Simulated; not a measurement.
# CH4Si (triplet): one geometry, many settings

What do other methods and options give for CH4Si (triplet) at this geometry, and how long do they take?

The runs use an electronic-structure code, Gaussian basis; the settings change from run to run.

23 further runs of the same task are left out: 10 that didn't finish, 13 set aside as unsound or not needed.

## (1) The geometry

The geometry is a PBE0/def2-TZVP stationary point (not a proven minimum) of the parent state, kept for this charge and spin.

6 atoms, charge 0, spin multiplicity 3.

Atoms are counted from 1 here; the program's logs count them from 0.

Bond lengths: Si1–C2 1.699 Å, Si1–H3 1.478 Å, Si1–H4 1.478 Å, C2–H5 1.084 Å, C2–H6 1.084 Å. Angles: C2–Si1–H3 122.7°, C2–Si1–H4 122.7°, H3–Si1–H4 114.7°, Si1–C2–H5 122.2°, Si1–C2–H6 122.2°, H5–C2–H6 115.7°.

## (2) BCCD on UHF/STO-3G

Input file in.yaml:

```yaml
crystal:
  periodic: [false, false, false]
  atoms:
    - {symbol: Si, position_ang: [0.000000, 0.000000, 0.529889]}
    - {symbol: C, position_ang: [0.000000, 0.000000, -1.168891]}
    - {symbol: H, position_ang: [0.000000, 1.244456, 1.327628]}
    - {symbol: H, position_ang: [0.000000, -1.244456, 1.327628]}
    - {symbol: H, position_ang: [0.000000, 0.917470, -1.745809]}
    - {symbol: H, position_ang: [0.000000, -0.917470, -1.745809]}
basis:
  gaussian: {orbitals: STO-3G}
magnetization: {spin_polarized: true, initial_magnetization: 2}
correlation: {method: bccd, electrons: all}
scf: {lower_state_search: off}
```

Command:

```sh
$ dft run in.yaml --threads 1 --pin off --events-out ev --progress --plain --max-ram 2393MiB
```

Output:

```text
Functional definition: HF
  name "HF"
  cite "Fock, Z. Phys. 61, 126 (1930) doi:10.1007/BF01340294"
  parent pbe
  exchange = exact_x
  correlation = 0
these checks for a lower state are left out or cut short: stability, starts, cluster_reference, orbital_swaps, neighbouring_geometries, increment
212 factors; integrals over basis functions are off by at most 2.1e-5 eV
mean field evaluation 1: about -8847.6011 eV, gradient 6.2e0 eV
mean field evaluation 2: about -8847.6297 eV, gradient 6.2e0 eV
mean field evaluation 4: about -8848.0386 eV, gradient 7.9e-1 eV
mean field evaluation 8: about -8848.0533 eV, gradient 6.6e-3 eV
mean field -8848.05334102 eV, -325.1599628564 hartree, gradient 1.6e-6 eV, S^2 2.029256; 0 other end points of the search recorded, 0 dependent functions left out
reference -8848.05334102 eV, -325.1599628564 hartree; 13, 11 occupied and 5, 7 virtual orbitals, 212 factors
second order -1.82562396 eV of doubles, -0.00000000 eV of singles
cycle   1  -2.36420207 eV  change   -5.4e-1 eV  update   6.1e-2
cycle   2  -2.69481259 eV  change   -3.3e-1 eV  update   2.9e-2
cycle   3  -2.72768005 eV  change   -3.3e-2 eV  update   1.0e-2
cycle   4  -2.73709206 eV  change   -9.4e-3 eV  update   2.8e-3
cycle   5  -2.73699142 eV  change    1.0e-4 eV  update   6.7e-4
cycle   6  -2.73683777 eV  change    1.5e-4 eV  update   3.0e-4
cycle   7  -2.73705133 eV  change   -2.1e-4 eV  update   1.0e-4
cycle   8  -2.73704939 eV  change    1.9e-6 eV  update   4.5e-5
cycle   9  -2.73702755 eV  change    2.2e-5 eV  update   1.9e-5
Total energy: -8850.79036857 eV, -325.2605467638 hartree
Checks for a lower state left out: stability, starts, cluster_reference, orbital_swaps, neighbouring_geometries, increment
```

It took 0.39 s on 1 thread of Arm Neoverse V1, shared host.

From the report: ⟨S²⟩ of the determinant 2.029 (pure triplet: 2.00); correlation -2.7370 eV; largest double amplitude 0.07.

## (3) BCCD(T)/cc-pVDZ

in.yaml: that of step 2 with these lines changed.

```diff
@@ -10,5 +10,5 @@
 basis:
-  gaussian: {orbitals: STO-3G}
+  gaussian: {orbitals: cc-pVDZ}
 magnetization: {spin_polarized: true, initial_magnetization: 2}
-correlation: {method: bccd, electrons: all}
-scf: {lower_state_search: off}
+hamiltonian: {xc: {name: r2SCAN}}
+correlation: {method: bccd_t, electrons: outside_noble_gas}
```

The command is unchanged.

Output, cut to the lines that bear on the results:

```text
Functional definition: r2SCAN
  name "r2SCAN"
  cite "Furness, Kaplan, Ning, Perdew & Sun, J. Phys. Chem. Lett. 11, 8208 (2020) doi:10.1021/acs.jpclett.0c02405"
  cite "Furness, Kaplan, Ning, Perdew & Sun, J. Phys. Chem. Lett. 11, 9248 (2020) doi:10.1021/acs.jpclett.0c03077"
  parent r2scan
[...]
488 factors; integrals over basis functions are off by at most 1.2e-3 eV
[...]
mean field -8973.94627569 eV, -329.7864428725 hartree, gradient 4.3e-6 eV, S^2 2.014771; 0 other end points of the search recorded, 0 dependent functions left out
6 core orbitals not correlated: weight in the atoms' cores, before any rotation towards them, 1.000 or more for the frozen orbitals, at most 0.000 for the correlated occupied ones
reference -8952.09381010 eV, -328.9833795739 hartree; 7, 5 occupied and 39, 41 virtual orbitals, 488 factors
second order -5.67789221 eV of doubles, -0.13938544 eV of singles
cycle   1  -6.52212279 eV  change   -7.1e-1 eV  update   5.6e-2
[...]
cycle   9  -6.77933234 eV  change    2.1e-6 eV  update   9.9e-6
perturbative correction -0.15304640 eV, -0.0056243514 hartree
Total energy: -8959.02618883 eV, -329.2381397934 hartree
```

Run time: 4.8 s. Hardware: 1 thread of Arm Neoverse V1, shared host.

From the report: ⟨S²⟩ of the determinant 2.015 (pure triplet: 2.00); correlation -6.9324 eV; largest double amplitude 0.04.

## (4) MP2 on ROHF/cc-pVDZ

in.yaml: that of step 3 with these lines changed.

```diff
@@ -11,4 +11,3 @@
   gaussian: {orbitals: cc-pVDZ}
-magnetization: {spin_polarized: true, initial_magnetization: 2}
-hamiltonian: {xc: {name: r2SCAN}}
-correlation: {method: bccd_t, electrons: outside_noble_gas}
+magnetization: {spin_polarized: false, initial_magnetization: 2}
+correlation: {method: mp2, electrons: valence}
```

The command is unchanged.

Output:

```text
Functional definition: HF
  name "HF"
  cite "Fock, Z. Phys. 61, 126 (1930) doi:10.1007/BF01340294"
  parent pbe
  exchange = exact_x
  correlation = 0
488 factors; integrals over basis functions are off by at most 1.2e-3 eV
mean field evaluation 1: about -8951.2727 eV, gradient 1.5e1 eV
mean field evaluation 2: about -8951.3181 eV, gradient 1.5e1 eV
mean field evaluation 4: about -8952.1102 eV, gradient 1.4e0 eV
mean field evaluation 8: about -8952.1169 eV, gradient 5.6e-4 eV
mean field -8952.11693977 eV, -328.9842295739 hartree, gradient 5.8e-6 eV, S^2 2.000000; 0 other end points of the search recorded, 0 dependent functions left out
mean field evaluation 16: about -8952.3245 eV, gradient 4.3e-1 eV
6 core orbitals not correlated: weight in the atoms' cores, before any rotation towards them, 1.000 or more for the frozen orbitals, at most 0.000 for the correlated occupied ones
reference -8952.11693977 eV, -328.9842295739 hartree; 7, 5 occupied and 39, 41 virtual orbitals, 488 factors
second order -5.62151954 eV of doubles, -0.12026099 eV of singles
Total energy: -8957.85872030 eV, -329.1952361164 hartree
```

Wall time 0.51 s (1 thread of Arm Neoverse V1, shared host).

## (5) BCCD/6-31G

in.yaml: that of step 4 with these lines changed.

```diff
@@ -10,4 +10,5 @@
 basis:
-  gaussian: {orbitals: cc-pVDZ}
-magnetization: {spin_polarized: false, initial_magnetization: 2}
-correlation: {method: mp2, electrons: valence}
+  gaussian: {orbitals: 6-31G}
+magnetization: {spin_polarized: true, initial_magnetization: 2}
+hamiltonian: {xc: {name: PBE}}
+correlation: {method: bccd, electrons: outside_noble_gas, diis_vectors: 4}
```

Same command.

Output, cut to the lines that bear on the results:

```text
Functional definition: PBE
  name "PBE"
  cite "Perdew, Burke & Ernzerhof, Phys. Rev. Lett. 77, 3865 (1996) doi:10.1103/PhysRevLett.77.3865"
  parent pbe
[...]
395 factors; integrals over basis functions are off by at most 2.6e-4 eV
[...]
mean field -8967.97363340 eV, -329.5669523165 hartree, gradient 7.6e-6 eV, S^2 2.005640; 0 other end points of the search recorded, 0 dependent functions left out
6 core orbitals not correlated: weight in the atoms' cores, before any rotation towards them, 1.000 or more for the frozen orbitals, at most 0.000 for the correlated occupied ones
reference -8950.09546395 eV, -328.9099417075 hartree; 7, 5 occupied and 17, 19 virtual orbitals, 395 factors
second order -3.14859766 eV of doubles, -0.14056969 eV of singles
cycle   1  -3.80734109 eV  change   -5.2e-1 eV  update   5.6e-2
[...]
cycle  10  -4.07374243 eV  change    6.8e-6 eV  update   9.2e-6
Total energy: -8954.16920638 eV, -329.0596489806 hartree
```

Wall time 1.3 s (1 thread of Arm Neoverse V1, shared host).

From the report: ⟨S²⟩ of the determinant 2.006 (pure triplet: 2.00); correlation -4.0737 eV; largest double amplitude 0.05.

## (6) NEVPT4(SD)(4,8)/6-31G

in.yaml: that of step 5 with these lines changed.

```diff
@@ -11,4 +11,3 @@
   gaussian: {orbitals: 6-31G}
-magnetization: {spin_polarized: true, initial_magnetization: 2}
-hamiltonian: {xc: {name: PBE}}
-correlation: {method: bccd, electrons: outside_noble_gas, diis_vectors: 4}
+magnetization: {spin_polarized: false, initial_magnetization: 2}
+correlation: {method: fic_nevpt4_sd, electrons: outside_noble_gas, active_space: {window: {electrons: 4, orbitals: 8}}}
```

The command is unchanged.

Output:

```text
Functional definition: HF
  name "HF"
  cite "Fock, Z. Phys. 61, 126 (1930) doi:10.1007/BF01340294"
  parent pbe
  exchange = exact_x
  correlation = 0
395 factors; integrals over basis functions are off by at most 2.6e-4 eV
mean field evaluation 1: about -8949.6142 eV, gradient 1.3e1 eV
mean field evaluation 2: about -8949.6148 eV, gradient 1.3e1 eV
mean field evaluation 4: about -8950.2138 eV, gradient 1.1e0 eV
mean field evaluation 8: about -8950.2174 eV, gradient 1.4e-6 eV
mean field -8950.21743274 eV, -328.9144239780 hartree, gradient 2.0e-6 eV, S^2 2.000000; 0 other end points of the search recorded, 0 dependent functions left out
reference -8950.21743274 eV, -328.9144239780 hartree; 13, 11 occupied and 17, 19 virtual orbitals, 395 factors
state -8950.96259826 eV, -328.9418083058 hartree
state -8950.96259826 eV, -328.9418083058 hartree; corrected -8954.18133274 eV, -329.0600946162 hartree
Total energy: -8954.18133274 eV, -329.0600946162 hartree
```

Wall time 3.9 s (1 thread of Arm Neoverse V1, shared host).

From the report: 394 determinants; active occupations 1.97, 1.00, 1.00, 0.02, 0.00, 0.00, 0.00, 0.00.

## (7) All runs side by side

Where basis and cores are those of an earlier UCCSDT(Q)/cc-pVDZ run (-8959.1063 eV), and the state is the same kind, the miss against it is given.

```
                               level         correlated  functions  energy (eV)  from UCCSDT(Q) (meV)    time
                  BCCD on UHF/STO-3G                all         18   -8850.7904                        0.39 s
BCCD(T)/cc-pVDZ (on r2SCAN orbitals)  outside noble gas         52   -8959.0262                  80.1   4.8 s
                 MP2 on ROHF/cc-pVDZ            valence         52   -8957.8587                1247.6  0.51 s
        BCCD/6-31G (on PBE orbitals)  outside noble gas         30   -8954.1692                         1.3 s
               NEVPT4(SD)(4,8)/6-31G  outside noble gas         30   -8954.1813                         3.9 s
```

## (8) What came out

| quantity | value |
| --- | --- |
| runs | 5 |
| quickest | BCCD on UHF/STO-3G, 0.39 s |
| slowest | BCCD(T)/cc-pVDZ (on r2SCAN orbitals), 4.8 s |

What this shows: Total energies in different bases, with other cores or another treatment of relativity can't be set against each other. BCCD(T)/cc-pVDZ (on r2SCAN orbitals) took 12 times as long as BCCD on UHF/STO-3G; the jobs differ in more than the method. Among the correlated runs with a miss given, it spans +80 to +1248 meV. Cores frozen from Kohn-Sham orbitals shift the total energy.
